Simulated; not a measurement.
# NH3O (triplet): correlated methods under varied settings at distance N1–H4 along a hydrogen transfer = 1.126 Å

What do other methods and options give for NH3O (triplet) at this geometry, and how long do they take?

Method: the settings change from run to run; program: unnamed code, Gaussian basis.

7 further runs of the same task are left out: 5 that didn't finish, 2 set aside as unsound or not needed.

## 1. The system

The geometry derives from fragments relaxed apart (PBE0/def2-TZVP) and kept rigid, so it is no stationary point. A hydrogen atom is moved between rigid fragments.

5 atoms, charge 0, spin multiplicity 3.

Atoms are counted from 1 here; the program's logs count them from 0.

Bond lengths: N1–H2 1.012 Å, N1–H3 1.012 Å, N1–H4 1.126 Å, H4–O5 1.141 Å. Angles: H2–N1–H3 107.1°, H2–N1–H4 107.1°, H3–N1–H4 107.1°, N1–H4–O5 180.0°.

## 2. HF/cc-pVDZ

Input file in.yaml:

```yaml
crystal:
  periodic: [false, false, false]
  atoms:
    - {symbol: N, position_ang: [-1.114332, -0.017258, -0.026862]}
    - {symbol: H, position_ang: [-1.411612, 0.950575, -0.026861]}
    - {symbol: H, position_ang: [-1.411611, -0.419557, 0.853398]}
    - {symbol: H, position_ang: [0.011668, -0.017258, -0.026862]}
    - {symbol: O, position_ang: [1.152668, -0.017257, -0.026862]}
basis:
  gaussian: {orbitals: cc-pVDZ}
magnetization: {spin_polarized: true, initial_magnetization: 2}
hamiltonian: {xc: hf}
output: {forces: true, orbitals: {seedname: orbitals}}
```

Started as:

```
$ dft run in.yaml --threads 1 --pin off --events-out ev --progress --plain --max-ram 2393MiB
```

Standard output:

```text
Functional definition: HF
  name "HF"
  cite "Fock, Z. Phys. 61, 126 (1930) doi:10.1007/BF01340294"
  parent pbe
  exchange = exact_x
  correlation = 0
393 factors; integrals over basis functions are off by at most 1.1e-3 eV
mean field evaluation 1: about -3560.2213 eV, gradient 1.6e1 eV
mean field evaluation 2: about -3560.2526 eV, gradient 1.6e1 eV
mean field evaluation 4: about -3562.4255 eV, gradient 2.8e0 eV
mean field evaluation 8: about -3562.6040 eV, gradient 5.5e-1 eV
mean field evaluation 16: about -3562.6217 eV, gradient 1.5e-5 eV
mean field evaluation 32: about -3562.5972 eV, gradient 5.5e-2 eV
mean field evaluation 64: about -3562.6216 eV, gradient 1.5e-1 eV
mean field evaluation 96: about -3562.5700 eV, gradient 8.6e-7 eV
mean field evaluation 128: about -3562.6217 eV, gradient 1.1e-3 eV
mean field -3562.62174822 eV, -130.9239344152 hartree, gradient 6.3e-6 eV, S^2 2.040018; 4 other end points of the search recorded, 0 dependent functions left out
the calculation of the forces begins
reference -3562.62174822 eV, -130.9239344152 hartree; 10, 8 occupied and 33, 35 virtual orbitals, 393 factors
Total energy: -3562.62174822 eV, -130.9239344152 hartree
Atom 0 at    -1.114332    -0.017258    -0.026862 Å, force    -1.580445    -0.205234    -0.319448 eV/Å
Atom 1 at    -1.411612     0.950575    -0.026861 Å, force     0.289962    -0.018417     0.145238 eV/Å
Atom 2 at    -1.411611    -0.419557     0.853398 Å, force     0.289962     0.139751     0.043621 eV/Å
Atom 3 at     0.011668    -0.017258    -0.026862 Å, force    -1.864486    -0.008638    -0.013444 eV/Å
Atom 4 at     1.152668    -0.017257    -0.026862 Å, force     2.865007     0.092538     0.144033 eV/Å
Dipole moment:    -0.225036     0.184103     0.286559 e Å
```

It took 0.54 s on 1 thread of Arm Neoverse V2, shared host.

From the report: ⟨S²⟩ of the determinant 2.040 (pure triplet: 2.00).

## 3. NEVPT2(2,3)/STO-3G

in.yaml: that of step 2 with these lines changed.

```diff
@@ -9,5 +9,5 @@
 basis:
-  gaussian: {orbitals: cc-pVDZ}
-magnetization: {spin_polarized: true, initial_magnetization: 2}
-hamiltonian: {xc: hf}
-output: {forces: true, orbitals: {seedname: orbitals}}
+  gaussian: {orbitals: STO-3G}
+magnetization: {spin_polarized: false, initial_magnetization: 2}
+correlation: {method: sc_nevpt2, electrons: all, active_space: {window: {electrons: 2, orbitals: 3}}}
+accuracy: high
```

Same command.

Standard output, shortened:

```text
Functional definition: HF
  name "HF"
  cite "Fock, Z. Phys. 61, 126 (1930) doi:10.1007/BF01340294"
  parent pbe
[...]
203 factors; integrals over basis functions are off by at most 2.5e-8 eV
[...]
mean field -3515.22508568 eV, -129.1821391936 hartree, gradient 6.1e-8 eV, S^2 2.000000; 12 other end points of the search recorded, 0 dependent functions left out
reference -3515.22508568 eV, -129.1821391936 hartree; 10, 8 occupied and 3, 5 virtual orbitals, 203 factors
state -3515.22508568 eV, -129.1821391936 hartree
state -3515.22508568 eV, -129.1821391936 hartree; corrected -3516.80409086 eV, -129.2401665637 hartree
WARN: 1 active orbitals are nearly empty or full. The corrections depend on them more than the energy does, and are more stable in an active space without them
Total energy: -3516.80409086 eV, -129.2401665637 hartree
```

It took 0.24 s on 1 thread of Arm Neoverse V2, shared host.

From the report: 9 determinants; active occupations 1.00, 1.00, 0.00. The report marks this result as in doubt.

## 4. NEVPT2(8,6)/cc-pVDZ

in.yaml: that of step 3 with these lines changed.

```diff
@@ -9,5 +9,5 @@
 basis:
-  gaussian: {orbitals: STO-3G}
+  gaussian: {orbitals: cc-pVDZ}
 magnetization: {spin_polarized: false, initial_magnetization: 2}
-correlation: {method: sc_nevpt2, electrons: all, active_space: {window: {electrons: 2, orbitals: 3}}}
-accuracy: high
+correlation: {method: sc_nevpt2, electrons: valence, active_space: {window: {electrons: 8, orbitals: 6}}}
+output: {forces: true}
```

Launched as before.

Standard output, shortened:

```text
Functional definition: HF
  name "HF"
  cite "Fock, Z. Phys. 61, 126 (1930) doi:10.1007/BF01340294"
  parent pbe
[...]
393 factors; integrals over basis functions are off by at most 1.1e-3 eV
[...]
mean field -3562.15745832 eV, -130.9068720763 hartree, gradient 2.1e-6 eV, S^2 2.000000; 12 other end points of the search recorded, 0 dependent functions left out
reference -3562.15745832 eV, -130.9068720763 hartree; 10, 8 occupied and 33, 35 virtual orbitals, 393 factors
state -3563.19168945 eV, -130.9448793693 hartree
state -3563.19168945 eV, -130.9448793693 hartree; corrected -3571.10872432 eV, -131.2358250342 hartree
[...]
Total energy: -3571.10872432 eV, -131.2358250342 hartree
Atom 0 at    -1.114332    -0.017258    -0.026862 Å, force    -1.754919    -0.528992    -0.823380 eV/Å
Atom 1 at    -1.411612     0.950575    -0.026861 Å, force     0.022196     0.575518     0.202302 eV/Å
Atom 2 at    -1.411611    -0.419557     0.853398 Å, force     0.022196    -0.055229     0.607533 eV/Å
Atom 3 at     0.011668    -0.017258    -0.026862 Å, force    -0.369294    -0.129268    -0.201207 eV/Å
Atom 4 at     1.152668    -0.017257    -0.026862 Å, force     2.079821     0.137972     0.214753 eV/Å
Dipole moment:    -0.333912     0.179864     0.279960 e Å
```

Wall time 2 s (1 thread of Arm Neoverse V2, shared host).

From the report: 225 determinants; active occupations 2.00, 2.00, 1.97, 1.00, 1.00, 0.03.

## 5. MP2 on ROHF/cc-pVDZ

in.yaml: that of step 4 with these lines changed.

```diff
@@ -11,3 +11,4 @@
 magnetization: {spin_polarized: false, initial_magnetization: 2}
-correlation: {method: sc_nevpt2, electrons: valence, active_space: {window: {electrons: 8, orbitals: 6}}}
-output: {forces: true}
+correlation: {method: mp2, electrons: valence}
+accuracy: high
+scf: {lower_state_search: off}
```

The command is unchanged.

Standard output, shortened:

```text
Functional definition: HF
  name "HF"
  cite "Fock, Z. Phys. 61, 126 (1930) doi:10.1007/BF01340294"
  parent pbe
[...]
894 factors; integrals over basis functions are off by at most 3.4e-9 eV
[...]
mean field -3562.15749964 eV, -130.9068735949 hartree, gradient 2.6e-8 eV, S^2 2.000000; 0 other end points of the search recorded, 0 dependent functions left out
2 core orbitals not correlated: weight in the atoms' cores, before any rotation towards them, 1.000 or more for the frozen orbitals, at most 0.000 for the correlated occupied ones
reference -3562.15749964 eV, -130.9068735949 hartree; 8, 6 occupied and 33, 35 virtual orbitals, 894 factors
second order -8.77994347 eV of doubles, -0.24235702 eV of singles
Total energy: -3571.17980013 eV, -131.2384370221 hartree
Checks for a lower state left out: stability, starts, cluster_reference, orbital_swaps, neighbouring_geometries, increment
```

It took 0.3 s on 1 thread of Arm Neoverse V2, shared host.

## 6. All runs side by side

Where basis and cores are those of an earlier UCCSDT(Q)/cc-pVDZ run (-3572.2483 eV), and the state is the same kind, the miss against it is given. † marks a result that the program doubts.

```tsv
level	correlated	functions	energy (eV)	from UCCSDT(Q) (meV)	time
HF/cc-pVDZ		43	-3562.6217	9626.6	0.54 s
NEVPT2(2,3)/STO-3G †	all	13	-3516.8041		0.24 s
NEVPT2(8,6)/cc-pVDZ	valence	43	-3571.1087		2 s
MP2 on ROHF/cc-pVDZ	valence	43	-3571.1798	1068.5	0.3 s
```

## 7. Summary of results

| quantity | value |
| --- | --- |
| runs | 4 |
| quickest | NEVPT2(2,3)/STO-3G †, 0.24 s |
| slowest | NEVPT2(8,6)/cc-pVDZ, 2 s |

Total energies in different bases, with other cores or another treatment of relativity can't be set against each other. NEVPT2(8,6)/cc-pVDZ took 8 times as long as NEVPT2(2,3)/STO-3G †; the jobs differ in more than the method. Hartree-Fock, CASSCF and CASCI lack dynamic correlation by design.
